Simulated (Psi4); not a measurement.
# B3LYP/6-31G(d) (spherical functions) run of C3H3N (acrylonitrile), part 2 of 2

Psi4 1.11.

### 3 The distorted shape: the energy at B3LYP/6-31G(d) (spherical functions)

input.dat

```
memory 2200 mb

molecule mol {
  C
  C 1 1.7279
  C 2 1.423464 1 122.7037
  N 3 1.151856 1 149.45588 2 -179.9989
  H 1 1.083081 2 121.57348 3 -0.00475
  H 1 1.082677 5 117.85583 2 -179.99976
  H 2 1.084973 3 115.83174 1 179.99701
  symmetry c1
}

set basis 6-31G*
set puream true
set e_convergence 1e-09
set d_convergence 1e-08
set scf_type pk
set dft_radial_points 99
set dft_spherical_points 590

e_tot, wfn = energy('b3lyp', return_wfn=True)
oeprop(wfn, 'MULLIKEN_CHARGES', 'DIPOLE', 'WIBERG_LOWDIN_INDICES', title='B3LYP')
print_variables()
```

Launch:

```sh
$ psi4 -i input.dat -o output.dat -n 1
```

output.dat:

```text
Psi4 1.11 release

   => Loading Basis Set <=

    Name: 6-31G*
    Role: ORBITAL
    Keyword: BASIS

         ---------------------------------------------------------
                                   SCF
                              RKS Reference
                        1 Threads,   2098 MiB Core
         ---------------------------------------------------------

  ==> Geometry <==

    Molecular point group: c1
    Full point group: C1

    Geometry (in Angstrom), charge = 0, multiplicity = 1:

       Center              X                  Y                   Z               Mass
    ------------   -----------------  -----------------  -----------------  -----------------
         C           -0.000001908136     0.822294590434    -1.807196888104    12.000000000000
         C           -0.000001908136     0.822294590434    -0.079296888104    12.000000000000
         C           -0.000001908136    -0.375516050110     0.689793112284    12.000000000000
         N            0.000009330261    -1.332368722721     1.331045954403    14.003074004430
         H            0.000074590889    -0.100457249802    -2.374289021756     1.007825032230
         H           -0.000083199005     1.754481993064    -2.357847526984     1.007825032230
         H           -0.000052870247     1.747736620789     0.487027627155     1.007825032230

  Running in c1 symmetry.

  Rotational constants: A =      1.30240  B =      0.14367  C =      0.12940 [cm^-1]
  Rotational constants: A =  39044.93819  B =   4307.14281  C =   3879.21689 [MHz]
  Nuclear repulsion =   84.578610505596700

  Charge       = 0
  Multiplicity = 1
  Electrons    = 28
  Nalpha       = 14
  Nbeta        = 14

  ==> Algorithm <==

  SCF Algorithm Type is PK.
  DIIS enabled.
  MOM disabled.
  Fractional occupation disabled.
  Guess Type is SAD.
  Energy threshold   = 1.00e-09
  Density threshold  = 1.00e-08
  Integral threshold = 1.00e-12

  ==> Primary Basis <==

  Basis Set: 6-31G*
    Blend: 6-31G*
    Number of shells: 30
    Number of basis functions: 62
    Number of Cartesian functions: 66
    Spherical Harmonics?: true
    Max angular momentum: 2

  ==> DFT Potential <==

   => LibXC <=

    Version 7.1.2

   => Composite Functional: B3LYP <=

    B3LYP Hyb-GGA Exchange-Correlation Functional

    Deriv               =              1
    GGA                 =           TRUE
    Meta                =          FALSE

    Exchange Hybrid     =           TRUE
    MP2 Hybrid          =          FALSE

   => Exchange Functionals <=

    0.0800   Slater exchange
    0.7200         Becke 88

   => Exact (HF) Exchange <=

    0.2000               HF

   => Correlation Functionals <=

    0.1900   Vosko, Wilk & Nusair (VWN5_RPA)
    0.8100   Lee, Yang & Parr

   => LibXC Density Thresholds  <==

    XC_HYB_GGA_XC_B3LYP:  1.00E-15

   => Molecular Quadrature <=

    Radial Scheme          =       TREUTLER
    Pruning Scheme         =           NONE
    Nuclear Scheme         =       TREUTLER

    Blocking Scheme        =         OCTREE
    BS radius alpha        =              1
    Pruning alpha          =              1
    Radial Points          =             99
    Spherical Points       =            590
    Total Points           =         385662
    Total Blocks           =           2781
    Max Points             =            256
    Max Functions          =             61
    Weights Tolerance      =       1.00E-15

  ==> Integral Setup <==

  Using in-core PK algorithm.
   Calculation information:
      Number of atoms:                   7
      Number of AO shells:              30
      Number of primitives:             72
      Number of atomic orbitals:        66
      Number of basis functions:        62

      Integral cutoff                 1.00e-12
      Number of threads:                 1

  Performing in-core PK
  Using 3816162 doubles for integral storage.
  We computed 100827 shell quartets total.
  Whereas there are 108345 unique shell quartets.

  ==> DiskJK: Disk-Based J/K Matrices <==

    J tasked:                  Yes
    K tasked:                  Yes
    wK tasked:                  No
    Memory [MiB]:              979
    Schwarz Cutoff:          1E-12

  Cached 100.0% of DFT collocation blocks in 0.580 [GiB].

  Minimum eigenvalue in the overlap matrix is 2.0930604985E-03.
  Reciprocal condition number of the overlap matrix is 5.0791506957E-04.
    Using symmetric orthogonalization.

  ==> Pre-Iterations <==

  SCF Guess: Superposition of Atomic Densities via on-the-fly atomic UHF (no occupation information).

   -------------------------
    Irrep   Nso     Nmo
   -------------------------
     A         62      62
   -------------------------
    Total      62      62
   -------------------------

  ==> Iterations <==

                        Total Energy        Delta E     RMS |[F,P]|

   @RKS iter SAD:  -169.75817955895968   -1.69758e+02   0.00000e+00
   @RKS iter   1:  -170.54339693143007   -7.85217e-01   9.57712e-03 DIIS/ADIIS
   @RKS iter   2:  -170.06494822619788    4.78449e-01   1.65198e-02 DIIS/ADIIS
   @RKS iter   3:  -170.66483553833936   -5.99887e-01   5.44453e-03 DIIS/ADIIS
   @RKS iter   4:  -170.72604688425818   -6.12113e-02   2.45568e-03 DIIS/ADIIS
   @RKS iter   5:  -170.73188527316847   -5.83839e-03   1.86538e-03 DIIS/ADIIS
   @RKS iter   6:  -170.73945031645644   -7.56504e-03   2.04285e-04 DIIS/ADIIS
   @RKS iter   7:  -170.73955649005390   -1.06174e-04   5.06651e-05 DIIS
   @RKS iter   8:  -170.73956143193777   -4.94188e-06   1.64633e-05 DIIS
   @RKS iter   9:  -170.73956211006245   -6.78125e-07   2.33967e-06 DIIS
   @RKS iter  10:  -170.73956212176216   -1.16997e-08   3.47457e-07 DIIS
   @RKS iter  11:  -170.73956212204598   -2.83819e-10   5.12662e-08 DIIS
   @RKS iter  12:  -170.73956212205209   -6.11067e-12   1.01150e-08 DIIS
   @RKS iter  13:  -170.73956212205252   -4.26326e-13   2.17967e-09 DIIS
  Energy and wave function converged.

  ==> Post-Iterations <==

   Electrons on quadrature grid:
      Ntotal   =   28.0000000617 ; deviation = 6.173e-08

    Orbital Energies [Eh]
    ---------------------

    Doubly Occupied:

       1A    -14.339395     2A    -10.274294     3A    -10.266602
       4A    -10.231284     5A     -0.912896     6A     -0.761252
       7A     -0.675659     8A     -0.516007     9A     -0.450601
      10A     -0.432966    11A     -0.371205    12A     -0.363915
      13A     -0.333931    14A     -0.252402

    Virtual:

      15A     -0.107612    16A      0.011458    17A      0.082999
      18A      0.106462    19A      0.112560    20A      0.147614
      21A      0.196215    22A      0.235672    23A      0.313233
      24A      0.494461    25A      0.511616    26A      0.526979
      27A      0.569861    28A      0.573503    29A      0.628576
      30A      0.634449    31A      0.672401    32A      0.729040
      33A      0.823550    34A      0.825625    35A      0.846871
      36A      0.875774    37A      0.916713    38A      0.943035
      39A      0.981686    40A      1.084589    41A      1.182196
      42A      1.368824    43A      1.442086    44A      1.485378
      45A      1.531559    46A      1.550699    47A      1.597576
      48A      1.634453    49A      1.763276    50A      1.884339
      51A      1.955370    52A      1.974687    53A      2.035567
      54A      2.039360    55A      2.050842    56A      2.141351
      57A      2.332980    58A      2.396927    59A      2.778987
      60A      2.788812    61A      2.864006    62A      3.291733

    Final Occupation by Irrep:
              A
    DOCC [    14 ]
    NA   [    14 ]
    NB   [    14 ]

  @RKS Final Energy:  -170.73956212205252

   => Energetics <=

    Nuclear Repulsion Energy =             84.5786105055966999
    One-Electron Energy =                -396.2688670655579131
    Two-Electron Energy =                 160.4058838044723245
    DFT Exchange-Correlation Energy =     -19.4551893665636442
    Empirical Dispersion Energy =           0.0000000000000000
    VV10 Nonlocal Energy =                  0.0000000000000000
    Total Energy =                       -170.7395621220525186

Computation Completed

Properties will be evaluated at   0.000000,   0.000000,   0.000000 [a0]

Properties computed using the SCF density matrix

 Multipole Moments:

 ------------------------------------------------------------------------------------
     Multipole            Electronic (a.u.)      Nuclear  (a.u.)        Total (a.u.)
 ------------------------------------------------------------------------------------

 L = 1.  Multiply by 2.5417464519 to convert [e a0] to [Debye]
 Dipole X            :          0.0000360           -0.0000577           -0.0000217
 Dipole Y            :         -2.0299161            3.1929173            1.1630012
 Dipole Z            :          2.9136030           -3.9835261           -1.0699230
 Magnitude           :                                                    1.5802870

 ------------------------------------------------------------------------------------

	total time  =          7 seconds =       0.12 minutes

Properties will be evaluated at   0.000000,   0.000000,   0.000000 [a0]

Properties computed using the B3LYP density matrix

 Multipole Moments:

 ------------------------------------------------------------------------------------
     Multipole            Electronic (a.u.)      Nuclear  (a.u.)        Total (a.u.)
 ------------------------------------------------------------------------------------

 L = 1.  Multiply by 2.5417464519 to convert [e a0] to [Debye]
 Dipole X            :          0.0000360           -0.0000577           -0.0000217
 Dipole Y            :         -2.0299161            3.1929173            1.1630012
 Dipole Z            :          2.9136030           -3.9835261           -1.0699230
 Magnitude           :                                                    1.5802870

 ------------------------------------------------------------------------------------
  Mulliken Charges: (a.u.)
   Center  Symbol    Alpha    Beta     Spin     Total
       1     C     3.14709  3.14709  0.00000 -0.29418
       2     C     3.09418  3.09418  0.00000 -0.18836
       3     C     2.89721  2.89721  0.00000  0.20558
       4     N     3.65345  3.65345  0.00000 -0.30690
       5     H     0.40228  0.40228  0.00000  0.19543
       6     H     0.40504  0.40504  0.00000  0.18992
       7     H     0.40075  0.40075  0.00000  0.19851

   Total alpha = 14.00000, Total beta = 14.00000, Total charge = -0.00000

  Wiberg Bond Indices using Orthogonal Lowdin Orbitals:

  Irrep: 1 Size: 7 x 7

                 1                   2                   3                   4                   5

    1     0.00000000000000     1.80481476491771     0.07490628467670     0.18139102434063     0.96224896741725
    2     1.80481476491771     0.00000000000000     1.27253329704090     0.10746287971042     0.01655496346448
    3     0.07490628467670     1.27253329704090     0.00000000000000     3.10531349360406     0.00111969121762
    4     0.18139102434063     0.10746287971042     3.10531349360406     0.00000000000000     0.00039491867408
    5     0.96224896741725     0.01655496346448     0.00111969121762     0.00039491867408     0.00000000000000
    6     0.96225577967456     0.01711119419872     0.00457187111886     0.00222063659929     0.01060931543691
    7     0.01526690362734     0.91187384763346     0.03891822687574     0.01930161853911     0.00497853217433

                 6                   7

    1     0.96225577967456     0.01526690362734
    2     0.01711119419872     0.91187384763346
    3     0.00457187111886     0.03891822687574
    4     0.00222063659929     0.01930161853911
    5     0.01060931543691     0.00497853217433
    6     0.00000000000000     0.00056347111410
    7     0.00056347111410     0.00000000000000

  Atomic Valences:

 #  #
 Irrep: 1
      1:    4.000883724654193
      2:    4.130350946965680
      3:    4.497362864533867
      4:    3.416084571467588
      5:    0.995906388384676
      6:    0.997332268142438
      7:    0.990902599964067

  Variable Map:
  ----------------------------------------------------------------------------
  "CURRENT ENERGY"              =>    -170.739562122053
  "CURRENT REFERENCE ENERGY"    =>    -170.739562122053
  "DD SOLVATION ENERGY"         =>       0.000000000000
  "DFT FUNCTIONAL TOTAL ENERGY" =>    -170.739562122053
  "DFT TOTAL ENERGY"            =>    -170.739562122053
  "DFT VV10 ENERGY"             =>       0.000000000000
  "DFT XC ENERGY"               =>     -19.455189366564
  "GRID ELECTRONS ALPHA"        =>      14.000000030863
  "GRID ELECTRONS BETA"         =>      14.000000030863
  "GRID ELECTRONS TOTAL"        =>      28.000000061726
  "NUCLEAR REPULSION ENERGY"    =>      84.578610505597
  "ONE-ELECTRON ENERGY"         =>    -396.268867065558
  "PCM POLARIZATION ENERGY"     =>       0.000000000000
  "PE ENERGY"                   =>       0.000000000000
  "SCF ITERATION ENERGY"        =>    -170.739562122053
  "SCF ITERATIONS"              =>      13.000000000000
  "SCF TOTAL ENERGY"            =>    -170.739562122053
  "TWO-ELECTRON ENERGY"         =>     160.405883804472
  "XC GRID RADIAL POINTS"       =>      99.000000000000
  "XC GRID SPHERICAL POINTS"    =>     590.000000000000
  "XC GRID TOTAL POINTS"        =>  385662.000000000000

  Array Variable Map:
  ----------------------------------------------------------------------------
  "B3LYP DIPOLE"                =>      -0.000021694827 ... -1.069923041271 1 by 3
  "CURRENT DIPOLE"              =>      -0.000021694827 ... -1.069923041271 1 by 3
  "SCF DIPOLE"                  =>      -0.000021694827 ... -1.069923041271 1 by 3
  "SCF TOTAL ENERGIES"          =>    -169.758179558960 ... -170.739562122053 1 by 14

    Psi4 run time: 0:00:07.52
```

It took 8.7 s on 1 thread of AMD EPYC 9R45 (Zen 5), shared host; peak memory 0.85 GiB.

### 4 What came out

The summary covers parts 1 to 2.

Level: B3LYP/6-31G* (spherical functions).

```
                                                         quantity          value
                                        first shape: total energy  -170.82671 Eh
                                       first shape: dipole moment         3.85 D
                                         first shape: HOMO energy       -7.90 eV
                                         first shape: LUMO energy       -1.46 eV
                                       first shape: HOMO–LUMO gap        6.44 eV
                            first shape: largest force on an atom     1.455 eV/Å
                                    distorted shape: total energy  -170.73956 Eh
                                   distorted shape: dipole moment         4.02 D
                                     distorted shape: HOMO energy       -6.87 eV
                                     distorted shape: LUMO energy       -2.93 eV
                                   distorted shape: HOMO–LUMO gap        3.94 eV
energy change with the C1–C2 bond stretched from 1.329 to 1.728 Å       2.371 eV
```

In words: With the C1–C2 bond stretched from 1.329 to 1.728 Å the energy rises by 2.37 eV (55 kcal/mol). The first shape isn't relaxed at this level, so the change isn't measured from a minimum. The largest force (first shape) is 1.45 eV/Å: the shape isn't a stationary point for this species at this level. The measured dipole moment is 3.87 D (NIST CCCBDB); the computed value is 0.02 D (0.5 %) too low.
